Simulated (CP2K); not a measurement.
# C2H3FO (acetyl fluoride): HF/3-21G, part 2 of 2

CP2K 2026.2. The steps go on from the part before.

### Step 3. The distorted shape, same level

Input file qs.inp:

```
&global
    project_name qs
    run_type ENERGY
    print_level MEDIUM
&end global
&force_eval
    method QS
    &dft
        basis_set_file_name ./3_21g.basis
        potential_file_name POTENTIAL
        &qs
            method GAPW
            eps_default 1.0E-10
        &end qs
        &mgrid
            cutoff 280
            rel_cutoff 50
            ngrids 4
        &end mgrid
        &poisson
            periodic NONE
            poisson_solver MULTIPOLE
        &end poisson
        ! SCF settings
        &scf
            scf_guess ATOMIC
            eps_scf 1.0E-07
            max_scf 80
            added_mos 10
            &diagonalization
                algorithm STANDARD
            &end diagonalization
            &mixing
                method DIRECT_P_MIXING
                alpha 0.4
            &end mixing
        &end scf
        &xc
            &xc_functional NONE
            &end xc_functional
            &hf
                fraction 1
                &screening
                    eps_schwarz 1.0E-10
                &end screening
                &memory
                    max_memory 1050
                &end memory
            &end hf
        &end xc
        &print
            &moments
                periodic F
                reference COM
                max_moment 1
            &end moments
            &mo ON
                energies T
                occupation_numbers T
                ndigits 6
                &each
                    qs_scf 0
                &end each
                add_last NUMERIC
            &end mo
            &lowdin ON
            &end lowdin
            &hirshfeld OFF
            &end hirshfeld
        &end print
    &end dft
    ! atoms, cell and kinds
    &subsys
        ! vacuum box
        &cell
            abc 10.2 9 10.2
            periodic NONE
        &end cell
        &coord
            C      5.808389     4.545144     5.680010
            C      4.628189     4.495744     4.775790
            O      3.487669     4.364404     5.044600
            F      5.012389     4.627724     3.486970
            H      5.488399     4.438194     6.713030
            H      6.712331     3.507497     5.333157
            H      6.332789     5.492504     5.540980
        &end coord
        &kind C
            basis_set 3-21G
            potential ALL
            lebedev_grid 194
            radial_grid 100
        &end kind
        &kind O
            basis_set 3-21G
            potential ALL
            lebedev_grid 194
            radial_grid 100
        &end kind
        &kind F
            basis_set 3-21G
            potential ALL
            lebedev_grid 194
            radial_grid 100
        &end kind
        &kind H
            basis_set 3-21G
            potential ALL
            lebedev_grid 194
            radial_grid 100
        &end kind
    &end subsys
&end force_eval
```

The run is started by

```
$ OMP_NUM_THREADS=1 cp2k.psmp -i qs.inp -o qs.out
```

The program printed:

```text
CP2K| version string:                                       CP2K version 2026.2
 CP2K| Input file name                                                    qs.inp

 GLOBAL| Basis set file name                                       ./3_21g.basis
 GLOBAL| Potential file name                                           POTENTIAL
 GLOBAL| Coordinate file name                                      __STD_INPUT__
 GLOBAL| Method name                                                        CP2K
 GLOBAL| Project name                                                         qs
 GLOBAL| Run type                                                         ENERGY
 GLOBAL| FFT library                                                       FFTW3
 GLOBAL| Diagonalization library                                       ScaLAPACK
 GLOBAL| Global print level                                               MEDIUM
 GLOBAL| Total number of message passing processes                             1
 GLOBAL| Number of threads for this process                                    1
 GLOBAL| CPU model name                                                  UNKNOWN

 CELL| Volume [angstrom^3]:                                           936.360000
 CELL| Vector a [angstrom]:      10.200     0.000     0.000   |a| =    10.200000
 CELL| Vector b [angstrom]:       0.000     9.000     0.000   |b| =     9.000000
 CELL| Vector c [angstrom]:       0.000     0.000    10.200   |c| =    10.200000
 CELL| Angle (b,c), alpha [degree]:                                    90.000000
 CELL| Angle (a,c), beta  [degree]:                                    90.000000
 CELL| Angle (a,b), gamma [degree]:                                    90.000000
 CELL| Numerically orthorhombic:                                             YES
 CELL| Periodicity                                                          NONE

 GENERATE|  Preliminary Number of Bonds generated:                             0
 GENERATE|  Achieved consistency in connectivity generation.

 PW_GRID| Information for grid number                                          1
 PW_GRID| Cutoff [a.u.]                                                     30.6
 PW_GRID| spherical cutoff:                                                   NO
 PW_GRID|   Bounds   1              0      49                Points:          50
 PW_GRID|   Bounds   2              0      49                Points:          50
 PW_GRID|   Bounds   3              0      49                Points:          50
 PW_GRID| Volume element (a.u.^3)  0.5055E-01     Volume (a.u.^3)      6318.8706
 PW_GRID| Grid span                                                    HALFSPACE

 DFT| Spin restricted Kohn-Sham (RKS) calculation                            RKS
 DFT| Multiplicity                                                             1
 DFT| Number of spin states                                                    1
 DFT| Charge                                                                   0
 DFT| Self-interaction correction (SIC)                                       NO
 DFT| Cutoffs: density                                              1.000000E-10
 DFT|          gradient                                             1.000000E-10
 DFT|          tau                                                  1.000000E-10
 DFT|          cutoff_smoothing_range                               0.000000E+00
 DFT| XC density smoothing                                                  NONE
 DFT| XC derivatives                                                          PW

 FUNCTIONAL| NO EXCHANGE-CORRELATION FUNCTIONAL USED.

[... 238 lines left out ...]
  Step     Update method      Time    Convergence         Total energy    Change
[... 1 line left out ...]
  Decoupling Energy:                                              -0.0000017463
[... 2 lines left out ...]
  Decoupling Energy:                                               0.0001783142
[... 1 line left out ...]
  Decoupling Energy:                                               0.0003600039
[... 1 line left out ...]
  Decoupling Energy:                                               0.0004559553
[... 1 line left out ...]
  Decoupling Energy:                                               0.0004992689
[... 1 line left out ...]
  Decoupling Energy:                                               0.0005146590
[... 1 line left out ...]
  Decoupling Energy:                                               0.0005162531
[... 1 line left out ...]
  Decoupling Energy:                                               0.0004669222
[... 1 line left out ...]
  Decoupling Energy:                                               0.0004731608
[... 1 line left out ...]
  Decoupling Energy:                                               0.0004706510
[... 1 line left out ...]
  Decoupling Energy:                                               0.0004615740
[... 1 line left out ...]
  Decoupling Energy:                                               0.0004608107
[... 1 line left out ...]
  Decoupling Energy:                                               0.0004609171
[... 1 line left out ...]
  Decoupling Energy:                                               0.0004609005
[... 1 line left out ...]
  Decoupling Energy:                                               0.0004609084
[... 1 line left out ...]
  Decoupling Energy:                                               0.0004609132
[... 1 line left out ...]
  Decoupling Energy:                                               0.0004609146
[... 1 line left out ...]
  Decoupling Energy:                                               0.0004609165
[... 1 line left out ...]
  Decoupling Energy:                                               0.0004609165
[... 2 lines left out ...]
  *** SCF run converged in    19 steps ***

  Electronic density on regular grids:        -23.6434754958        8.3565245042
  Core density on regular grids:                2.9999999998      -29.0000000002
  Hard and soft densities (Lebedev):          -36.1939526410      -27.8374235462
  Total Rho_soft + Rho1_hard - Rho1_soft      -32.0000045906
  Total charge density (r-space):             -29.0000045908
  Total Rho_soft + Rho0_soft (g-space):        -0.0000046612

  Overlap energy of the core charge distribution:               0.00000605848398
  Self energy of the core charge distribution:               -239.93042502737731
  Core Hamiltonian energy:                                    -23.58062565361793
  Hartree energy:                                              69.60635314131922
  Exchange-correlation energy:                                  0.00000000000000
  Hartree-Fock Exchange energy:                               -29.55801742015300

  GAPW| Exc from hard and soft atomic rho1:                     0.00000000000000
  GAPW| local Eh = 1 center integrals:                        -26.90210020225614

  Total energy:                                              -250.36480910360115

 MO| EIGENVALUES AND OCCUPATION NUMBERS
 MO|
 MO|  Index      Eigenvalue [a.u.]        Eigenvalue [eV]             Occupation
 MO|      1             -26.187173            -712.589226               2.000000
 MO|      2             -20.492199            -557.621090               2.000000
 MO|      3             -11.379366            -309.648304               2.000000
[... 22 lines of this table left out ...]
 MO|     26               0.975077              26.533201               0.000000
 MO| Sum:                                                              32.000000
 MO| E(Fermi):           -0.475236 a.u.        -12.931842 eV
 MO| Band gap:            0.607753 a.u.         16.537800 eV

 !-----------------------------------------------------------------------------!
                     Mulliken Population Analysis

 #  Atom  Element  Kind  Atomic population                           Net charge
       1     C        1          6.639649                             -0.639649
       2     C        1          5.123841                              0.876159
       3     O        2          8.545616                             -0.545616
       4     F        3          9.396967                             -0.396967
       5     H        4          0.737691                              0.262309
       6     H        4          0.823475                              0.176525
       7     H        4          0.732761                              0.267239
 # Total charge                             32.000000                  0.000000

 !-----------------------------------------------------------------------------!

 LOWDIN POPULATION ANALYSIS

 #  Atom  Element  Kind  Atomic population                           Net charge
       1     C        1          6.314148                             -0.314148
       2     C        1          5.632010                              0.367990
       3     O        2          8.230814                             -0.230814
       4     F        3          9.200690                             -0.200690
       5     H        4          0.875330                              0.124670
       6     H        4          0.878207                              0.121793
       7     H        4          0.868800                              0.131200
 # Total charge                             32.000000                  0.000000

 ELECTRIC/MAGNETIC MOMENTS
  Reference Point [Bohr]              8.98700943      8.52465881      8.84100566
  Charges
    Electronic=    -32.00000000    Core=    32.00000000    Total=     0.00000000
  Dipoles are based on the traditional operator.
  Dipole moment [Debye]
    X=  0.2781649E+01 Y=  0.2376719E+00 Z=  0.1611531E+01  Total=      3.2235218

 ENERGY| Total FORCE_EVAL ( QS ) energy [hartree]           -250.364809103601146

 MEMORY| Estimated peak process memory [MiB]                                 524

 -------------------------------------------------------------------------------
 ----                             MULTIGRID INFO                            ----
 -------------------------------------------------------------------------------
 count for grid        1:           3333          cutoff [a.u.]          140.00
 count for grid        2:            452          cutoff [a.u.]           46.67
 count for grid        3:            120          cutoff [a.u.]           15.56
 count for grid        4:             12          cutoff [a.u.]            5.19
 total gridlevel count  :           3917

 -------------------------------------------------------------------------------
 -                                                                             -
 -                                T I M I N G                                  -
 -                                                                             -
 -------------------------------------------------------------------------------
 SUBROUTINE                       CALLS  ASD         SELF TIME        TOTAL TIME
                                MAXIMUM       AVERAGE  MAXIMUM  AVERAGE  MAXIMUM
 CP2K                                 1  1.0    0.015    0.015    5.869    5.869
 qs_energies                          1  2.0    0.000    0.000    5.526    5.526
 scf_env_do_scf                       1  3.0    0.000    0.000    5.314    5.314
 scf_env_do_scf_inner_loop           19  4.0    0.002    0.002    5.314    5.314
 qs_ks_update_qs_env                 19  5.0    0.000    0.000    3.708    3.708
 rebuild_ks_matrix                   19  6.0    0.000    0.000    3.707    3.707
 qs_ks_build_kohn_sham_matrix        19  7.0    0.003    0.003    3.706    3.706
 fft_wrap_pw1pw2                    215  9.3    0.003    0.003    3.675    3.675
 fft_wrap_pw1pw2_140                 98 10.1    0.038    0.038    3.466    3.466
 fft3d_s                            216 11.3    2.021    2.021    2.031    2.031
 qs_rho_update_rho_low               20  5.0    0.000    0.000    1.692    1.692
 calculate_rho_elec                  20  6.0    0.070    0.070    1.687    1.687
 density_rs2pw                       20  7.0    0.001    0.001    1.541    1.541
 pw_gather_s                        119 10.8    1.321    1.321    1.321    1.321
 sum_up_and_integrate                19  8.0    0.000    0.000    1.021    1.021
 -------------------------------------------------------------------------------

 -------------------------------------------------------------------------------
```

Wall time 6.3 s (1 thread of Arm Neoverse V1, shared host); peak memory 0.51 GiB.

### Step 4. Summary of results

What follows sums up all 2 parts.

At HF/3-21G:

```
                                                         quantity          value
                                        first shape: total energy  -250.40752 Eh
                                       first shape: dipole moment         3.27 D
                                         first shape: HOMO energy      -13.02 eV
                                         first shape: LUMO energy        4.41 eV
                                       first shape: HOMO–LUMO gap       17.44 eV
                                    distorted shape: total energy  -250.36481 Eh
                                   distorted shape: dipole moment         3.22 D
                                     distorted shape: HOMO energy      -12.93 eV
                                     distorted shape: LUMO energy        3.61 eV
                                   distorted shape: HOMO–LUMO gap       16.54 eV
energy change with the C1–H6 bond stretched from 1.092 to 1.419 Å       1.162 eV
```

**Reading.** With the C1–H6 bond stretched from 1.092 to 1.419 Å the energy rises by 1.16 eV (27 kcal/mol). The first shape isn't relaxed at this level, so the change isn't measured from a minimum. The measured dipole moment is 2.96 D (NIST CCCBDB); the computed value is 0.31 D (10 %) too high.
